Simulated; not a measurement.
# H2Cl (doublet): one geometry, many settings at distance H1–H2 along a hydrogen transfer = 0.971 Å

What do other methods and options give for H2Cl (doublet) at this geometry, and how long do they take?

Computed with an electronic-structure code, Gaussian basis. Level: the settings change from run to run.

7 further runs of the same task are left out: 7 that didn't finish.

### Step 1. The system

The geometry derives from fragments relaxed apart (PBE0/def2-TZVP) and kept rigid, so it is no stationary point. A hydrogen atom is moved between rigid fragments.

3 atoms, charge 0, spin multiplicity 2.

Atoms are counted from 1 here; the program's logs count them from 0.

Bond lengths: H2–Cl3 1.440 Å.

### Step 2. MRCISD+Q(relaxed)(1,2)/def2-mTZVP

Contents of in.yaml:

```yaml
crystal:
  periodic: [false, false, false]
  atoms:
    - {symbol: H, position_ang: [0.000000, 0.000000, -1.127333]}
    - {symbol: H, position_ang: [0.000000, 0.000000, -0.156333]}
    - {symbol: Cl, position_ang: [0.000000, 0.000000, 1.283667]}
basis:
  gaussian: {orbitals: def2-mTZVP}
magnetization: {spin_polarized: false, initial_magnetization: 1}
correlation: {method: fic_mrcisd_q_relaxed, electrons: valence, active_space: {window: {electrons: 1, orbitals: 2}}}
accuracy: high
scf: {lower_state_search: off}
```

Run with:

```
> dft run in.yaml --threads 1 --pin off --events-out ev --progress --plain --max-ram 2393MiB
```

What it wrote, shortened:

```text
Functional definition: HF
  name "HF"
  cite "Fock, Z. Phys. 61, 126 (1930) doi:10.1007/BF01340294"
  parent pbe
[...]
428 factors; integrals over basis functions are off by at most 3.6e-9 eV
[...]
mean field -12532.34791433 eV, -460.5552911210 hartree, gradient 1.9e-8 eV, S^2 0.750000; 0 other end points of the search recorded, 0 dependent functions left out
reference -12532.34791433 eV, -460.5552911210 hartree; 10, 9 occupied and 18, 19 virtual orbitals, 428 factors
state -12532.34791433 eV, -460.5552911210 hartree
contracted CI cycle   1: correlation 0.00000000 eV, 0.0000000000 hartree, residual 1.87e1 eV
contracted CI cycle   2: correlation -4.47588924 eV, -0.1644858958 hartree, residual 2.28e0 eV
contracted CI cycle   3: correlation -4.56570156 eV, -0.1677864374 hartree, residual 6.33e-1 eV
contracted CI cycle   4: correlation -4.57361456 eV, -0.1680772349 hartree, residual 1.89e-1 eV
contracted CI cycle   5: correlation -4.57456830 eV, -0.1681122843 hartree, residual 8.34e-2 eV
contracted CI cycle   6: correlation -4.57470346 eV, -0.1681172514 hartree, residual 2.63e-2 eV
contracted CI cycle   7: correlation -4.57471523 eV, -0.1681176839 hartree, residual 8.05e-3 eV
contracted CI cycle   8: correlation -4.57471622 eV, -0.1681177201 hartree, residual 2.15e-3 eV
contracted CI cycle   9: correlation -4.57471627 eV, -0.1681177222 hartree, residual 5.14e-4 eV
contracted CI cycle  10: correlation -4.57471628 eV, -0.1681177224 hartree, residual 1.35e-4 eV
contracted CI cycle  11: correlation -4.57471628 eV, -0.1681177224 hartree, residual 3.43e-5 eV
contracted CI cycle  12: correlation -4.57471628 eV, -0.1681177224 hartree, residual 7.59e-6 eV
contracted CI cycle  13: correlation -4.57471628 eV, -0.1681177224 hartree, residual 2.11e-6 eV
contracted CI cycle  14: correlation -4.57471628 eV, -0.1681177224 hartree, residual 6.54e-7 eV
state -12532.34791433 eV, -460.5552911210 hartree; corrected -12537.26797164 eV, -460.7360998924 hartree
WARN: 1 active orbitals are nearly empty or full. The corrections depend on them more than the energy does, and are more stable in an active space without them
Total energy: -12537.26797164 eV, -460.7360998924 hartree
Checks for a lower state left out: stability, starts, cluster_reference, orbital_swaps, neighbouring_geometries, increment
```

Run time: 0.48 s. Hardware: 1 thread of Intel Xeon Platinum 8375C at 2.90GHz, shared host.

From the report: 2 determinants; active occupations 1.00, 0.00. The report marks this result as in doubt.

### Step 3. BCCD(T)/def2-mTZVP

Contents of in.yaml:

```yaml
crystal:
  periodic: [false, false, false]
  atoms:
    - {symbol: H, position_ang: [0.000000, 0.000000, -1.127333]}
    - {symbol: H, position_ang: [0.000000, 0.000000, -0.156333]}
    - {symbol: Cl, position_ang: [0.000000, 0.000000, 1.283667]}
basis:
  gaussian: {orbitals: def2-mTZVP}
magnetization: {spin_polarized: true, initial_magnetization: 1}
hamiltonian: {xc: {name: PBE0}}
correlation: {method: bccd_t, electrons: all}
```

Same command.

What it wrote, shortened:

```text
Functional definition: PBE0
  name "PBE0"
  cite "Adamo & Barone, J. Chem. Phys. 110, 6158 (1999) doi:10.1063/1.478522"
  cite "Perdew, Burke & Ernzerhof, Phys. Rev. Lett. 77, 3865 (1996) doi:10.1103/PhysRevLett.77.3865"
  parent pbe
[...]
259 factors; integrals over basis functions are off by at most 8.4e-4 eV
[...]
mean field -12548.59963776 eV, -461.1525309412 hartree, gradient 2.2e-6 eV, S^2 0.759461; 0 other end points of the search recorded, 0 dependent functions left out
reference -12532.41767357 eV, -460.5578547258 hartree; 10, 9 occupied and 18, 19 virtual orbitals, 259 factors
second order -4.88612980 eV of doubles, -0.15174410 eV of singles
cycle   1  -5.30732005 eV  change   -2.7e-1 eV  update   3.9e-2
[...]
cycle   9  -5.43743585 eV  change   -2.2e-6 eV  update   1.4e-5
perturbative correction -0.08856280 eV, -0.0032546229 hartree
Total energy: -12537.94367222 eV, -460.7609314306 hartree
```

Run time: 1.3 s. Hardware: 1 thread of Intel Xeon Platinum 8375C at 2.90GHz, shared host.

From the report: ⟨S²⟩ of the determinant 0.759 (pure doublet: 0.75); correlation -5.5260 eV; largest double amplitude 0.06.

### Step 4. CCSD on ROHF/STO-3G

Contents of in.yaml:

```yaml
crystal:
  periodic: [false, false, false]
  atoms:
    - {symbol: H, position_ang: [0.000000, 0.000000, -1.127333]}
    - {symbol: H, position_ang: [0.000000, 0.000000, -0.156333]}
    - {symbol: Cl, position_ang: [0.000000, 0.000000, 1.283667]}
basis:
  gaussian: {orbitals: STO-3G}
magnetization: {spin_polarized: false, initial_magnetization: 1}
correlation: {method: ccsd, electrons: all}
output: {forces: true}
```

Same command.

What it wrote, shortened:

```text
Functional definition: HF
  name "HF"
  cite "Fock, Z. Phys. 61, 126 (1930) doi:10.1007/BF01340294"
  parent pbe
[...]
115 factors; integrals over basis functions are off by at most 4.0e-5 eV
[...]
mean field -12397.27839814 eV, -455.5915779547 hartree, gradient 3.2e-6 eV, S^2 0.750000; 1 other end points of the search recorded, 0 dependent functions left out
determinant -12397.27839814 eV, -455.5915779547 hartree, with singles and doubles -12398.20171504 eV, -455.6255092247 hartree
determinant -12395.19640273 eV, -455.5150660343 hartree, with singles and doubles -12395.89169768 eV, -455.5406176527 hartree
reference -12397.27839814 eV, -455.5915779547 hartree; 10, 9 occupied and 1, 2 virtual orbitals, 115 factors
second order -0.45053334 eV of doubles, -0.13774959 eV of singles
cycle   1  -0.92324017 eV  change    7.7e-5 eV  update   1.1e-4
[...]
cycle   5  -0.92313436 eV  change   -5.5e-7 eV  update   3.1e-7
[...]
Total energy: -12398.20153250 eV, -455.6255025167 hartree
Atom 0 at     0.000000     0.000000    -1.127333 Å, force    -0.000000    -0.000000     0.768045 eV/Å
Atom 1 at     0.000000     0.000000    -0.156333 Å, force     0.000000     0.000000    -2.844090 eV/Å
Atom 2 at     0.000000     0.000000     1.283667 Å, force     0.000000     0.000000     2.076045 eV/Å
Dipole moment:     0.000000     0.000000    -0.301086 e Å
```

It took 0.3 s on 1 thread of Intel Xeon Platinum 8375C at 2.90GHz, shared host.

From the report: correlation -0.9231 eV; T1 0.017; largest double amplitude 0.12.

### Step 5. CCSDT on UHF/6-31G

Contents of in.yaml:

```yaml
crystal:
  periodic: [false, false, false]
  atoms:
    - {symbol: H, position_ang: [0.000000, 0.000000, -1.127333]}
    - {symbol: H, position_ang: [0.000000, 0.000000, -0.156333]}
    - {symbol: Cl, position_ang: [0.000000, 0.000000, 1.283667]}
basis:
  gaussian: {orbitals: 6-31G}
magnetization: {spin_polarized: true, initial_magnetization: 1}
correlation: {method: ccsdt, electrons: valence}
output: {forces: true}
```

Launched as before.

What it wrote, shortened:

```text
Functional definition: HF
  name "HF"
  cite "Fock, Z. Phys. 61, 126 (1930) doi:10.1007/BF01340294"
  parent pbe
[...]
316 factors; integrals over basis functions are off by at most 9.9e-8 eV
[...]
mean field -12531.48060643 eV, -460.5234181435 hartree, gradient 1.4e-6 eV, S^2 0.787862; 1 other end points of the search recorded, 0 dependent functions left out
determinant -12531.48060643 eV, -460.5234181435 hartree, with singles and doubles -12533.20191179 eV, -460.5866749490 hartree
determinant -12529.35185651 eV, -460.4451880270 hartree, with singles and doubles -12530.90138881 eV, -460.5021322888 hartree
5 core orbitals not correlated: weight in the atoms' cores, before any rotation towards them, 1.000 or more for the frozen orbitals, at most 0.000 for the correlated occupied ones
reference -12531.48060643 eV, -460.5234181435 hartree; 5, 4 occupied and 7, 8 virtual orbitals, 316 factors
second order -1.34864433 eV of doubles, -0.00000000 eV of singles
cycle   1  -1.57171525 eV  change   -2.2e-1 eV  update   4.3e-2
[...]
cycle  12  -1.74122391 eV  change    2.5e-7 eV  update   3.6e-7
[...]
Total energy: -12533.22183034 eV, -460.5874069421 hartree
Atom 0 at     0.000000     0.000000    -1.127333 Å, force     0.000000    -0.000000     0.093138 eV/Å
Atom 1 at     0.000000     0.000000    -0.156333 Å, force     0.000000     0.000000    -1.555500 eV/Å
Atom 2 at     0.000000     0.000000     1.283667 Å, force     0.000000     0.000000     1.462362 eV/Å
Dipole moment:    -0.000000    -0.000000    -0.341000 e Å
```

Run time: 1.2 s. Hardware: 1 thread of Intel Xeon Platinum 8375C at 2.90GHz, shared host.

From the report: ⟨S²⟩ of the determinant 0.788 (pure doublet: 0.75); correlation -1.7412 eV; T1 0.013; largest double amplitude 0.09.

### Step 6. BCCD(T) on UHF/def2-SVP

in.yaml, as its differences from that of step 5:

```diff
@@ -7,5 +7,5 @@
 basis:
-  gaussian: {orbitals: 6-31G}
+  gaussian: {orbitals: def2-SVP}
 magnetization: {spin_polarized: true, initial_magnetization: 1}
-correlation: {method: ccsdt, electrons: valence}
+correlation: {method: bccd_t, electrons: valence}
 output: {forces: true}
```

Same command.

What it wrote, shortened:

```text
Functional definition: HF
  name "HF"
  cite "Fock, Z. Phys. 61, 126 (1930) doi:10.1007/BF01340294"
  parent pbe
[...]
264 factors; integrals over basis functions are off by at most 1.3e-3 eV
[...]
mean field -12528.51417424 eV, -460.4144037714 hartree, gradient 1.6e-6 eV, S^2 0.786346; 1 other end points of the search recorded, 0 dependent functions left out
determinant -12528.51417424 eV, -460.4144037714 hartree, with singles and doubles -12533.19526902 eV, -460.5864308314 hartree
determinant -12526.39440300 eV, -460.3365036152 hartree, with singles and doubles -12531.07757021 eV, -460.5086068358 hartree
5 core orbitals not correlated: weight in the atoms' cores, before any rotation towards them, 1.000 or more for the frozen orbitals, at most 0.000 for the correlated occupied ones
reference -12528.51417424 eV, -460.4144037714 hartree; 5, 4 occupied and 18, 19 virtual orbitals, 264 factors
second order -4.09088510 eV of doubles, -0.00000000 eV of singles
cycle   1  -4.67879835 eV  change    2.3e-3 eV  update   2.8e-3
[...]
cycle   9  -4.67842768 eV  change    8.2e-7 eV  update   5.9e-7
perturbative correction -0.07625664 eV, -0.0028023799 hartree
[...]
Total energy: -12533.26885857 eV, -460.5891351975 hartree
Atom 0 at     0.000000     0.000000    -1.127333 Å, force     0.000000     0.000000    -0.040192 eV/Å
Atom 1 at     0.000000     0.000000    -0.156333 Å, force     0.000000    -0.000000    -0.091463 eV/Å
Atom 2 at     0.000000     0.000000     1.283667 Å, force    -0.000000     0.000000     0.131654 eV/Å
Dipole moment:    -0.000000     0.000000    -0.269700 e Å
```

Wall time 1.2 s (1 thread of Intel Xeon Platinum 8375C at 2.90GHz, shared host).

From the report: ⟨S²⟩ of the determinant 0.786 (pure doublet: 0.75); correlation -4.7547 eV; largest double amplitude 0.07.

### Step 7. CCSD on UHF/def2-SVPD

in.yaml, as its differences from that of step 6:

```diff
@@ -7,5 +7,6 @@
 basis:
-  gaussian: {orbitals: def2-SVP}
+  gaussian: {orbitals: def2-SVPD}
 magnetization: {spin_polarized: true, initial_magnetization: 1}
-correlation: {method: bccd_t, electrons: valence}
+correlation: {method: ccsd, electrons: all}
+accuracy: high
 output: {forces: true}
```

The command is unchanged.

What it wrote, shortened:

```text
Functional definition: HF
  name "HF"
  cite "Fock, Z. Phys. 61, 126 (1930) doi:10.1007/BF01340294"
  parent pbe
[...]
678 factors; integrals over basis functions are off by at most 4.1e-9 eV
[...]
mean field -12528.79526365 eV, -460.4247336167 hartree, gradient 3.0e-8 eV, S^2 0.786213; 1 other end points of the search recorded, 0 dependent functions left out
determinant -12528.79526365 eV, -460.4247336167 hartree, with singles and doubles -12534.13828707 eV, -460.6210861057 hartree
determinant -12526.57058475 eV, -460.3429781751 hartree, with singles and doubles -12531.86396523 eV, -460.5375063199 hartree
reference -12528.79526365 eV, -460.4247336167 hartree; 10, 9 occupied and 33, 34 virtual orbitals, 678 factors
second order -4.78306203 eV of doubles, -0.00000000 eV of singles
cycle   1  -5.33483304 eV  change   -1.8e-1 eV  update   1.7e-2
[...]
cycle  19  -5.34659134 eV  change   7.1e-10 eV  update  4.1e-10
[...]
Total energy: -12534.14185499 eV, -460.6212172246 hartree
Atom 0 at     0.000000     0.000000    -1.127333 Å, force     0.000000    -0.000000    -0.077058 eV/Å
Atom 1 at     0.000000     0.000000    -0.156333 Å, force    -0.000000     0.000000    -0.048226 eV/Å
Atom 2 at     0.000000     0.000000     1.283667 Å, force    -0.000000     0.000000     0.125284 eV/Å
Dipole moment:    -0.000000     0.000000    -0.291987 e Å
```

It took 9.5 s on 1 thread of Intel Xeon Platinum 8375C at 2.90GHz, shared host.

From the report: ⟨S²⟩ of the determinant 0.786 (pure doublet: 0.75); correlation -5.3466 eV; T1 0.010; largest double amplitude 0.06.

### Step 8. All runs side by side

 † marks a result that the program doubts.

```
                                level  correlated  functions  energy (eV)    time
  MRCISD+Q(relaxed)(1,2)/def2-mTZVP †     valence         28  -12537.2680  0.48 s
BCCD(T)/def2-mTZVP (on PBE0 orbitals)         all         28  -12537.9437   1.3 s
                  CCSD on ROHF/STO-3G         all         11  -12398.2015   0.3 s
                   CCSDT on UHF/6-31G     valence         17  -12533.2218   1.2 s
              BCCD(T) on UHF/def2-SVP     valence         28  -12533.2689   1.2 s
                CCSD on UHF/def2-SVPD         all         43  -12534.1419   9.5 s
```

### Step 9. Summary of results

```
quantity                         value
    runs                             6
quickest    CCSD on ROHF/STO-3G, 0.3 s
 slowest  CCSD on UHF/def2-SVPD, 9.5 s
```

In words: Total energies in different bases, with other cores or another treatment of relativity can't be set against each other. CCSD on UHF/def2-SVPD took 32 times as long as CCSD on ROHF/STO-3G; the jobs differ in more than the method.
